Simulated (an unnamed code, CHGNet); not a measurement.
# How well does each level of theory give the enthalpy of formation of rock-salt HfC?

Reference value: -1.171 ± 0.03 eV/atom (measured, 298 K, copied from a table, unchecked, no zero-point or thermal correction; as tabulated in Wang et al. (2021), doi:10.1038/s41598-021-94550-5).

Q: What do CHGNet-r²SCAN, LDA, PBE, PBEsol, r²SCAN, PBE0, r²SCANh give, and how far is each from the reference?

A: 
```json
[
 {"level (code)": "CHGNet-r²SCAN", "value (eV/atom)": "-1.127", "difference (eV/atom)": "+0.044"},
 {"level (code)": "LDA (unnamed code)", "value (eV/atom)": "-1.018", "difference (eV/atom)": "+0.153"},
 {"level (code)": "PBE (unnamed code)", "value (eV/atom)": "-0.918", "difference (eV/atom)": "+0.253"},
 {"level (code)": "PBEsol (unnamed code)", "value (eV/atom)": "-0.995", "difference (eV/atom)": "+0.176"},
 {"level (code)": "r²SCAN (unnamed code)", "value (eV/atom)": "-1.086", "difference (eV/atom)": "+0.085"},
 {"level (code)": "PBE0 (unnamed code)", "value (eV/atom)": "-1.028", "difference (eV/atom)": "+0.143"},
 {"level (code)": "r²SCANh (unnamed code)", "value (eV/atom)": "-1.103", "difference (eV/atom)": "+0.068"}
]
```

Once the reference is moved by up to 0.100 eV/atom (a margin picked here for doubts on the reference and the settings, and for temperature and zero-point motion) and values within 0.010 eV/atom count as equal, the nearest can be CHGNet-r²SCAN (+0.044 eV/atom), r²SCANh (+0.068 eV/atom) or r²SCAN (+0.085 eV/atom). Farthest off among them: PBE (+0.253 eV/atom).

The measured value isn't corrected to a static lattice, so vibrations enter the comparison.  Density-functional levels without +SOC have no spin–orbit coupling, which shifts binding energies of heavy elements. Each level is taken at its own relaxed cell. Cutoffs differ between the levels. The unnamed code's density-functional and Hartree–Fock values are scalar-relativistic unless marked +SOC, with PAW data made under PBE.

Machine-learned potentials (CHGNet-r²SCAN) are trained on DFT data: a solid inside that data is no test of them.

Differences are worked out from the printed values.

The unnamed code is an electronic-structure program.
